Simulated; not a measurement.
**NH₃ (singlet): the correlation ladder at distance N1–H4 = 1.852 Å, 6-31G**

How much of the correlation energy of NH₃ (singlet) does each wave-function method recover here?

Method: 6-31G, core rule «outside noble gas», up to 1 orbitals frozen; program: unnamed code, Gaussian basis.

To be run: UHF; CCSD(T) on RHF; CCSD(T) on UHF; BCCD(T) on RHF; CISD; CCSDT(Q) on RHF; CCSDT(Q) on UHF; CISDTQ; CCSDTQ on RHF; CCSDTQ on UHF; CASSCF and MRCISD+Q, 2 electrons in 2 orbitals; CASSCF and NEVPT2, 2 electrons in 2 orbitals; CASSCF and MRCISD+Q, 8 electrons in 7 orbitals; CASSCF and NEVPT2, 8 electrons in 7 orbitals; Full CI.

15 further runs of the same task are left out: 2 for a known fault of the program, 10 that didn't finish, 3 set aside as unsound or not needed.

### Step 1. The geometry

The geometry derives from a PBE0/def2-TZVP stationary point (not a proven minimum). One bond is set to the value named and the two fragments are kept rigid.

4 atoms, charge 0, spin multiplicity 1.

Atoms are counted from 1 here; the program's logs count them from 0.

Bond lengths: N1–H2 1.012 Å, N1–H3 1.012 Å. Angles: H2–N1–H3 107.1°.

In the tables R marks a restricted determinant and U an unrestricted one; 'valence' is the active space of 8 electrons in 7 orbitals; 'pair' is the active space of 2 electrons in 2 orbitals; energies count from the table's Hartree-Fock row.

### Step 2. UHF

The input, in.yaml:

```yaml
crystal:
  periodic: [false, false, false]
  atoms:
    - {symbol: N, position_ang: [0.022975, 0.040176, -0.085035]}
    - {symbol: H, position_ang: [0.961161, 0.053201, 0.295377]}
    - {symbol: H, position_ang: [-0.459972, 0.848458, 0.287149]}
    - {symbol: H, position_ang: [-0.820456, -1.459964, 0.599148]}
basis:
  gaussian: {orbitals: 6-31G}
magnetization: {spin_polarized: true, initial_magnetization: 0}
hamiltonian: {xc: hf}
output: {orbitals: {seedname: orbitals}}
```

Run with:

```
> dft run in.yaml --threads 1 --pin off --events-out ev --progress --plain --max-ram 2393MiB
```

Standard output:

```text
Functional definition: HF
  name "HF"
  cite "Fock, Z. Phys. 61, 126 (1930) doi:10.1007/BF01340294"
  parent pbe
  exchange = exact_x
  correlation = 0
228 factors; integrals over basis functions are off by at most 2.9e-4 eV
mean field evaluation 1: about -1521.0678 eV, gradient 2.1e1 eV
mean field evaluation 2: about -1521.0667 eV, gradient 2.1e1 eV
mean field evaluation 4: about -1523.6698 eV, gradient 1.7e0 eV
mean field evaluation 8: about -1523.7099 eV, gradient 1.0e-4 eV
mean field evaluation 16: about -1524.8676 eV, gradient 1.5e-3 eV
mean field evaluation 32: about -1524.8667 eV, gradient 2.2e-5 eV
mean field evaluation 64: about -1523.7099 eV, gradient 8.5e-5 eV
mean field -1524.86671031 eV, -56.0378180120 hartree, gradient 1.2e-5 eV, S^2 0.776292; 3 other end points of the search recorded, 0 dependent functions left out
reference -1524.86671031 eV, -56.0378180120 hartree; 5, 5 occupied and 10, 10 virtual orbitals, 228 factors
Total energy: -1524.86671031 eV, -56.0378180120 hartree
```

Run time: 0.09 s. Hardware: 1 thread of Arm Neoverse V2, shared host.

From the report: ⟨S²⟩ of the determinant 0.776 (pure singlet: 0.00). The determinant is far from a pure spin state, so its energy mixes those of several spin states (harmless only where they are near-degenerate, as at dissociation).

The unrestricted solution breaks the spin symmetry, so the restricted determinant is unstable here.

### Step 3. CCSD(T) on RHF

Edit in.yaml of step 2 so:

```diff
@@ -9,4 +9,4 @@
   gaussian: {orbitals: 6-31G}
-magnetization: {spin_polarized: true, initial_magnetization: 0}
-hamiltonian: {xc: hf}
-output: {orbitals: {seedname: orbitals}}
+magnetization: {spin_polarized: false}
+correlation: {method: ccsd_t, electrons: outside_noble_gas}
+output: {forces: true}
```

Launched as before.

Standard output (excerpt; [...] marks lines left out):

```text
Functional definition: HF
  name "HF"
  cite "Fock, Z. Phys. 61, 126 (1930) doi:10.1007/BF01340294"
  parent pbe
[...]
228 factors; integrals over basis functions are off by at most 2.9e-4 eV
[...]
mean field -1523.70988570 eV, -55.9953054917 hartree, gradient 3.1e-6 eV, S^2 0.000000; 0 other end points of the search recorded, 0 dependent functions left out; unrestricted orbitals would lower it
unrestricted determinant -1524.86671031 eV, -56.0378180120 hartree, S^2 0.7763
1 core orbitals not correlated: weight in the atoms' cores, before any rotation towards them, 1.000 or more for the frozen orbitals, at most 0.000 for the correlated occupied ones
reference -1523.70988570 eV, -55.9953054917 hartree; 4, 4 occupied and 10, 10 virtual orbitals, 228 factors
second order -3.88560286 eV of doubles, -0.00000000 eV of singles
cycle   1  -4.16663177 eV  change   -2.8e-1 eV  update   8.7e-2
[...]
cycle  12  -4.66802065 eV  change   -6.7e-7 eV  update   1.4e-6
perturbative correction -0.13520746 eV, -0.0049687825 hartree
[...]
Total energy: -1528.51311380 eV, -56.1718208689 hartree
Atom 0 at     0.022975     0.040176    -0.085035 Å, force    -1.240325    -2.224954    -0.819578 eV/Å
Atom 1 at     0.961161     0.053201     0.295377 Å, force     0.823879    -0.632909     0.746065 eV/Å
Atom 2 at    -0.459972     0.848458     0.287149 Å, force    -0.976897     0.374794     0.735638 eV/Å
Atom 3 at    -0.820456    -1.459964     0.599148 Å, force     1.393343     2.483069    -0.662125 eV/Å
Dipole moment:     0.109337     0.199378     0.385859 e Å
```

Run time: 0.21 s. Hardware: 1 thread of Arm Neoverse V2, shared host.

From the report: correlation -4.8032 eV; T1 0.023; largest double amplitude 0.27.

### Step 4. CCSD(T) on UHF

Edit in.yaml of step 3 so:

```diff
@@ -9,3 +9,3 @@
   gaussian: {orbitals: 6-31G}
-magnetization: {spin_polarized: false}
+magnetization: {spin_polarized: true, initial_magnetization: 0}
 correlation: {method: ccsd_t, electrons: outside_noble_gas}
```

The command is unchanged.

Standard output (excerpt; [...] marks lines left out):

```text
Functional definition: HF
  name "HF"
  cite "Fock, Z. Phys. 61, 126 (1930) doi:10.1007/BF01340294"
  parent pbe
[...]
228 factors; integrals over basis functions are off by at most 2.9e-4 eV
[...]
mean field -1524.86671031 eV, -56.0378180120 hartree, gradient 2.4e-6 eV, S^2 0.776293; 7 other end points of the search recorded, 0 dependent functions left out
determinant -1524.86671031 eV, -56.0378180120 hartree, with singles and doubles -1528.24564467 eV, -56.1619915594 hartree
determinant -1522.72946656 eV, -55.9592757529 hartree, with singles and doubles -1525.60277551 eV, -56.0648679093 hartree
determinant -1523.70988570 eV, -55.9953054917 hartree, with singles and doubles -1528.37655165 eV, -56.1668023023 hartree
1 core orbitals not correlated: weight in the atoms' cores, before any rotation towards them, 1.000 or more for the frozen orbitals, at most 0.000 for the correlated occupied ones
reference -1524.86671031 eV, -56.0378180120 hartree; 4, 4 occupied and 10, 10 virtual orbitals, 228 factors
second order -2.53190746 eV of doubles, -0.00000000 eV of singles
cycle   1  -3.38140519 eV  change   -2.5e-3 eV  update   1.1e-2
[...]
cycle  16  -3.48907396 eV  change   -4.5e-7 eV  update   3.7e-7
perturbative correction -0.11382679 eV, -0.0041830575 hartree
[...]
Total energy: -1528.46961106 eV, -56.1702221726 hartree
Atom 0 at     0.022975     0.040176    -0.085035 Å, force    -1.265531    -2.269348    -0.756843 eV/Å
Atom 1 at     0.961161     0.053201     0.295377 Å, force     0.782812    -0.643145     0.733311 eV/Å
Atom 2 at    -0.459972     0.848458     0.287149 Å, force    -0.964030     0.334377     0.723197 eV/Å
Atom 3 at    -0.820456    -1.459964     0.599148 Å, force     1.446749     2.578117    -0.699666 eV/Å
Dipole moment:     0.104070     0.190015     0.390545 e Å
```

Wall time 0.45 s (1 thread of Arm Neoverse V2, shared host).

From the report: ⟨S²⟩ of the determinant 0.776 (pure singlet: 0.00); correlation -3.6029 eV; T1 0.108; largest double amplitude 0.26. The determinant is far from a pure spin state, so its energy mixes those of several spin states (harmless only where they are near-degenerate, as at dissociation).

### Step 5. BCCD(T) on RHF

Edit in.yaml of step 4 so:

```diff
@@ -9,4 +9,3 @@
   gaussian: {orbitals: 6-31G}
-magnetization: {spin_polarized: true, initial_magnetization: 0}
-correlation: {method: ccsd_t, electrons: outside_noble_gas}
-output: {forces: true}
+magnetization: {spin_polarized: false}
+correlation: {method: bccd_t, electrons: outside_noble_gas}
```

Same command.

Standard output (excerpt; [...] marks lines left out):

```text
Functional definition: HF
  name "HF"
  cite "Fock, Z. Phys. 61, 126 (1930) doi:10.1007/BF01340294"
  parent pbe
[...]
228 factors; integrals over basis functions are off by at most 2.9e-4 eV
[...]
mean field -1523.70988570 eV, -55.9953054917 hartree, gradient 3.1e-6 eV, S^2 0.000000; 0 other end points of the search recorded, 0 dependent functions left out; unrestricted orbitals would lower it
unrestricted determinant -1524.86671031 eV, -56.0378180120 hartree, S^2 0.7763
1 core orbitals not correlated: weight in the atoms' cores, before any rotation towards them, 1.000 or more for the frozen orbitals, at most 0.000 for the correlated occupied ones
reference -1523.70988570 eV, -55.9953054917 hartree; 4, 4 occupied and 10, 10 virtual orbitals, 228 factors
second order -3.88560286 eV of doubles, -0.00000000 eV of singles
cycle   1  -4.18470467 eV  change   -3.0e-1 eV  update   8.7e-2
[...]
cycle  12  -4.65969574 eV  change    2.8e-6 eV  update   2.1e-6
perturbative correction -0.13952670 eV, -0.0051275116 hartree
Total energy: -1528.50910813 eV, -56.1716736633 hartree
```

Run time: 0.21 s. Hardware: 1 thread of Arm Neoverse V2, shared host.

From the report: correlation -4.7992 eV; largest double amplitude 0.26.

### Step 6. CISD

Edit in.yaml of step 5 so:

```diff
@@ -9,3 +9,2 @@
   gaussian: {orbitals: 6-31G}
-magnetization: {spin_polarized: false}
-correlation: {method: bccd_t, electrons: outside_noble_gas}
+correlation: {active_space: {ras: {orbitals: [4, 0, 10], electrons: 8, max_holes: 2, max_particles: 2}, fixed_orbitals: true}}
```

Same command.

Standard output:

```text
Functional definition: HF
  name "HF"
  cite "Fock, Z. Phys. 61, 126 (1930) doi:10.1007/BF01340294"
  parent pbe
  exchange = exact_x
  correlation = 0
228 factors; integrals over basis functions are off by at most 2.9e-4 eV
mean field evaluation 1: about -1521.0678 eV, gradient 2.9e1 eV
mean field evaluation 2: about -1521.0667 eV, gradient 2.9e1 eV
mean field evaluation 4: about -1523.6698 eV, gradient 2.5e0 eV
mean field evaluation 8: about -1523.7099 eV, gradient 1.2e-4 eV
mean field -1523.70988570 eV, -55.9953054917 hartree, gradient 3.1e-6 eV, S^2 0.000000; 0 other end points of the search recorded, 0 dependent functions left out
reference -1523.70988570 eV, -55.9953054917 hartree; 5, 5 occupied and 10, 10 virtual orbitals, 228 factors
state -1528.03439898 eV, -56.1542284237 hartree
Total energy: -1528.03439898 eV, -56.1542284237 hartree
```

Wall time 0.18 s (1 thread of Arm Neoverse V2, shared host).

From the report: 1,151 determinants.

### Step 7. CCSDT(Q) on RHF

Edit in.yaml of step 6 so:

```diff
@@ -9,2 +9,3 @@
   gaussian: {orbitals: 6-31G}
-correlation: {active_space: {ras: {orbitals: [4, 0, 10], electrons: 8, max_holes: 2, max_particles: 2}, fixed_orbitals: true}}
+magnetization: {spin_polarized: false}
+correlation: {method: ccsdt_q, electrons: outside_noble_gas}
```

Same command.

Standard output (excerpt; [...] marks lines left out):

```text
Functional definition: HF
  name "HF"
  cite "Fock, Z. Phys. 61, 126 (1930) doi:10.1007/BF01340294"
  parent pbe
[...]
343 factors; integrals over basis functions are off by at most 6.2e-8 eV
[...]
mean field -1523.70988171 eV, -55.9953053452 hartree, gradient 3.1e-6 eV, S^2 0.000000; 0 other end points of the search recorded, 0 dependent functions left out; unrestricted orbitals would lower it
unrestricted determinant -1524.86671061 eV, -56.0378180232 hartree, S^2 0.7763
1 core orbitals not correlated: weight in the atoms' cores, before any rotation towards them, 1.000 or more for the frozen orbitals, at most 0.000 for the correlated occupied ones
reference -1523.70988171 eV, -55.9953053452 hartree; 4, 4 occupied and 10, 10 virtual orbitals, 343 factors
second order -3.88566276 eV of doubles, -0.00000000 eV of singles
cycle   1  -4.16665510 eV  change   -2.8e-1 eV  update   9.1e-2
[...]
cycle  16  -4.80245870 eV  change   -3.2e-7 eV  update   1.1e-7
perturbative correction -0.01664908 eV, -0.0006118424 hartree
Total energy: -1528.52898949 eV, -56.1724042896 hartree
```

Run time: 0.42 s. Hardware: 1 thread of Arm Neoverse V2, shared host.

From the report: correlation -4.8191 eV; T1 0.024; largest double amplitude 0.29.

### Step 8. CCSDT(Q) on UHF

Edit in.yaml of step 7 so:

```diff
@@ -9,3 +9,3 @@
   gaussian: {orbitals: 6-31G}
-magnetization: {spin_polarized: false}
+magnetization: {spin_polarized: true, initial_magnetization: 0}
 correlation: {method: ccsdt_q, electrons: outside_noble_gas}
```

The command is unchanged.

Standard output (excerpt; [...] marks lines left out):

```text
Functional definition: HF
  name "HF"
  cite "Fock, Z. Phys. 61, 126 (1930) doi:10.1007/BF01340294"
  parent pbe
[...]
343 factors; integrals over basis functions are off by at most 6.2e-8 eV
[...]
mean field -1524.86671061 eV, -56.0378180232 hartree, gradient 2.4e-6 eV, S^2 0.776291; 7 other end points of the search recorded, 0 dependent functions left out
determinant -1524.86671061 eV, -56.0378180232 hartree, with singles and doubles -1528.24564290 eV, -56.1619914946 hartree
determinant -1522.72948165 eV, -55.9592763074 hartree, with singles and doubles -1525.60280320 eV, -56.0648689268 hartree
determinant -1523.70988171 eV, -55.9953053452 hartree, with singles and doubles -1528.37655108 eV, -56.1668022813 hartree
1 core orbitals not correlated: weight in the atoms' cores, before any rotation towards them, 1.000 or more for the frozen orbitals, at most 0.000 for the correlated occupied ones
reference -1524.86671061 eV, -56.0378180232 hartree; 4, 4 occupied and 10, 10 virtual orbitals, 343 factors
second order -2.53194975 eV of doubles, -0.00000000 eV of singles
cycle   1  -2.79433018 eV  change   -2.6e-1 eV  update   5.6e-2
[...]
cycle  23  -3.64531842 eV  change   -2.6e-7 eV  update   2.3e-7
perturbative correction -0.01909531 eV, -0.0007017399 hartree
Total energy: -1528.53112434 eV, -56.1724827440 hartree
```

Run time: 2.2 s. Hardware: 1 thread of Arm Neoverse V2, shared host.

From the report: ⟨S²⟩ of the determinant 0.776 (pure singlet: 0.00); correlation -3.6644 eV; T1 0.123; largest double amplitude 0.31. The determinant is far from a pure spin state, so its energy mixes those of several spin states (harmless only where they are near-degenerate, as at dissociation).

### Step 9. CISDTQ

Edit in.yaml of step 8 so:

```diff
@@ -9,3 +9,2 @@
   gaussian: {orbitals: 6-31G}
-magnetization: {spin_polarized: true, initial_magnetization: 0}
-correlation: {method: ccsdt_q, electrons: outside_noble_gas}
+correlation: {active_space: {ras: {orbitals: [4, 0, 10], electrons: 8, max_holes: 4, max_particles: 4}, fixed_orbitals: true}}
```

Launched as before.

Standard output:

```text
Functional definition: HF
  name "HF"
  cite "Fock, Z. Phys. 61, 126 (1930) doi:10.1007/BF01340294"
  parent pbe
  exchange = exact_x
  correlation = 0
228 factors; integrals over basis functions are off by at most 2.9e-4 eV
mean field evaluation 1: about -1521.0678 eV, gradient 2.9e1 eV
mean field evaluation 2: about -1521.0667 eV, gradient 2.9e1 eV
mean field evaluation 4: about -1523.6698 eV, gradient 2.5e0 eV
mean field evaluation 8: about -1523.7099 eV, gradient 1.2e-4 eV
mean field -1523.70988570 eV, -55.9953054917 hartree, gradient 3.1e-6 eV, S^2 0.000000; 0 other end points of the search recorded, 0 dependent functions left out
reference -1523.70988570 eV, -55.9953054917 hartree; 5, 5 occupied and 10, 10 virtual orbitals, 228 factors
state -1528.50712829 eV, -56.1716009054 hartree
Total energy: -1528.50712829 eV, -56.1716009054 hartree
```

Run time: 0.48 s. Hardware: 1 thread of Arm Neoverse V2, shared host.

From the report: 68,449 determinants.

### Step 10. CCSDTQ on RHF

Edit in.yaml of step 9 so:

```diff
@@ -9,2 +9,3 @@
   gaussian: {orbitals: 6-31G}
-correlation: {active_space: {ras: {orbitals: [4, 0, 10], electrons: 8, max_holes: 4, max_particles: 4}, fixed_orbitals: true}}
+magnetization: {spin_polarized: false}
+correlation: {method: ccsdtq, electrons: outside_noble_gas}
```

The command is unchanged.

Standard output (excerpt; [...] marks lines left out):

```text
Functional definition: HF
  name "HF"
  cite "Fock, Z. Phys. 61, 126 (1930) doi:10.1007/BF01340294"
  parent pbe
[...]
343 factors; integrals over basis functions are off by at most 6.2e-8 eV
[...]
mean field -1523.70988171 eV, -55.9953053452 hartree, gradient 3.1e-6 eV, S^2 0.000000; 0 other end points of the search recorded, 0 dependent functions left out; unrestricted orbitals would lower it
unrestricted determinant -1524.86671061 eV, -56.0378180232 hartree, S^2 0.7763
1 core orbitals not correlated: weight in the atoms' cores, before any rotation towards them, 1.000 or more for the frozen orbitals, at most 0.000 for the correlated occupied ones
reference -1523.70988171 eV, -55.9953053452 hartree; 4, 4 occupied and 10, 10 virtual orbitals, 343 factors
second order -3.88566276 eV of doubles, -0.00000000 eV of singles
cycle   1  -4.16665477 eV  change   -2.8e-1 eV  update   9.1e-2
[...]
cycle  16  -4.81656496 eV  change    5.0e-7 eV  update   2.3e-7
Total energy: -1528.52644667 eV, -56.1723108426 hartree
```

Wall time 1.9 s (1 thread of Arm Neoverse V2, shared host).

From the report: correlation -4.8166 eV; T1 0.024; largest double amplitude 0.29.

### Step 11. CCSDTQ on UHF

Edit in.yaml of step 10 so:

```diff
@@ -9,3 +9,3 @@
   gaussian: {orbitals: 6-31G}
-magnetization: {spin_polarized: false}
+magnetization: {spin_polarized: true, initial_magnetization: 0}
 correlation: {method: ccsdtq, electrons: outside_noble_gas}
```

Same command.

Standard output (excerpt; [...] marks lines left out):

```text
Functional definition: HF
  name "HF"
  cite "Fock, Z. Phys. 61, 126 (1930) doi:10.1007/BF01340294"
  parent pbe
[...]
343 factors; integrals over basis functions are off by at most 6.2e-8 eV
[...]
mean field -1524.86671061 eV, -56.0378180232 hartree, gradient 2.4e-6 eV, S^2 0.776291; 7 other end points of the search recorded, 0 dependent functions left out
determinant -1524.86671061 eV, -56.0378180232 hartree, with singles and doubles -1528.24564290 eV, -56.1619914946 hartree
determinant -1522.72948165 eV, -55.9592763074 hartree, with singles and doubles -1525.60280320 eV, -56.0648689268 hartree
determinant -1523.70988171 eV, -55.9953053452 hartree, with singles and doubles -1528.37655108 eV, -56.1668022813 hartree
1 core orbitals not correlated: weight in the atoms' cores, before any rotation towards them, 1.000 or more for the frozen orbitals, at most 0.000 for the correlated occupied ones
reference -1524.86671061 eV, -56.0378180232 hartree; 4, 4 occupied and 10, 10 virtual orbitals, 343 factors
second order -2.53194975 eV of doubles, -0.00000000 eV of singles
cycle   1  -2.79433021 eV  change   -2.6e-1 eV  update   5.6e-2
[...]
cycle  28  -3.65953609 eV  change    2.6e-7 eV  update   9.3e-8
Total energy: -1528.52624670 eV, -56.1723034940 hartree
```

Run time: 17 s. Hardware: 1 thread of Arm Neoverse V2, shared host.

From the report: ⟨S²⟩ of the determinant 0.776 (pure singlet: 0.00); correlation -3.6595 eV; T1 0.124; largest double amplitude 0.31. The determinant is far from a pure spin state, so its energy mixes those of several spin states (harmless only where they are near-degenerate, as at dissociation).

### Step 12. CASSCF and MRCISD+Q, 2 electrons in 2 orbitals

Edit in.yaml of step 11 so:

```diff
@@ -9,3 +9,2 @@
   gaussian: {orbitals: 6-31G}
-magnetization: {spin_polarized: true, initial_magnetization: 0}
-correlation: {method: ccsdtq, electrons: outside_noble_gas}
+correlation: {method: fic_mrcisd_q, electrons: outside_noble_gas, active_space: {window: {electrons: 2, orbitals: 2}}}
```

The command is unchanged.

Standard output (excerpt; [...] marks lines left out):

```text
Functional definition: HF
  name "HF"
  cite "Fock, Z. Phys. 61, 126 (1930) doi:10.1007/BF01340294"
  parent pbe
[...]
228 factors; integrals over basis functions are off by at most 2.9e-4 eV
[...]
mean field -1523.70988570 eV, -55.9953054917 hartree, gradient 3.1e-6 eV, S^2 0.000000; 0 other end points of the search recorded, 0 dependent functions left out; unrestricted orbitals would lower it
reference -1523.70988570 eV, -55.9953054917 hartree; 5, 5 occupied and 10, 10 virtual orbitals, 228 factors
state -1525.59440558 eV, -56.0645603200 hartree
contracted CI cycle   1: correlation 0.00000000 eV, 0.0000000000 hartree, residual 1.45e1 eV
contracted CI cycle   2: correlation -2.67569418 eV, -0.0983299475 hartree, residual 2.50e0 eV
contracted CI cycle   3: correlation -2.77917034 eV, -0.1021326261 hartree, residual 6.98e-1 eV
contracted CI cycle   4: correlation -2.78711878 eV, -0.1024247260 hartree, residual 1.61e-1 eV
contracted CI cycle   5: correlation -2.78761370 eV, -0.1024429139 hartree, residual 4.45e-2 eV
contracted CI cycle   6: correlation -2.78766613 eV, -0.1024448408 hartree, residual 2.01e-2 eV
contracted CI cycle   7: correlation -2.78767691 eV, -0.1024452368 hartree, residual 8.98e-3 eV
contracted CI cycle   8: correlation -2.78767908 eV, -0.1024453166 hartree, residual 4.27e-3 eV
contracted CI cycle   9: correlation -2.78767957 eV, -0.1024453345 hartree, residual 1.94e-3 eV
contracted CI cycle  10: correlation -2.78767968 eV, -0.1024453387 hartree, residual 9.52e-4 eV
state -1525.59440558 eV, -56.0645603200 hartree; corrected -1528.50051408 eV, -56.1713578375 hartree
Total energy: -1528.50051408 eV, -56.1713578375 hartree
```

Wall time 0.21 s (1 thread of Arm Neoverse V2, shared host).

From the report: 4 determinants; active occupations 1.73, 0.27.

(Part 1 of 2 ends here.)
